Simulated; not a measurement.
ZnGa2Se4 (I-4, No. 82; cell taken from a computed entry) was calculated with PBEsol (plane waves, PAW).

Numerical settings: plane-wave cutoff 520 eV, 10×10×10 k mesh, Fermi–Dirac smearing 0.01 eV, scalar-relativistic PAW data made under PBE.

Cell (relaxed with PBEsol):

```cif
data_Ga4Se8Zn2
_chemical_formula_sum 'Zn2 Ga4 Se8'
_space_group_name_H-M_alt 'I-4'
_space_group_IT_number 82
_space_group_name_Hall 'I -4'
_cell_length_a 5.50690
_cell_length_b 5.50690
_cell_length_c 10.85736
_cell_angle_alpha 90.000
_cell_angle_beta 90.000
_cell_angle_gamma 90.000
loop_
_atom_site_label
_atom_site_type_symbol
_atom_site_symmetry_multiplicity
_atom_site_Wyckoff_symbol
_atom_site_fract_x
_atom_site_fract_y
_atom_site_fract_z
_atom_site_occupancy
Zn1 Zn 2 b 0.00000 0.00000 0.50000 1
Ga1 Ga 2 d 0.50000 0.00000 0.25000 1
Ga2 Ga 2 a 0.00000 0.00000 0.00000 1
Se1 Se 8 g 0.23135 0.26384 0.13441 1
```
(The calculation used a cell of 7 atoms; values per cell refer to that cell.)

**Question.** What does this level give for the band gap?

**Answer.** 
- band gap: 1.45 eV (direct)

Measured, for comparison: band gap 2.2 eV (temperature not stated, the source names no phase, no zero-point or thermal correction; as tabulated in Kim et al. (2020), doi:10.1038/s41597-020-00723-8).

Note: this cell isn't known to be the ambient phase, and symmetry holds it in the calculation.

Spin–orbit coupling is not included.

Computed values are for the static lattice.
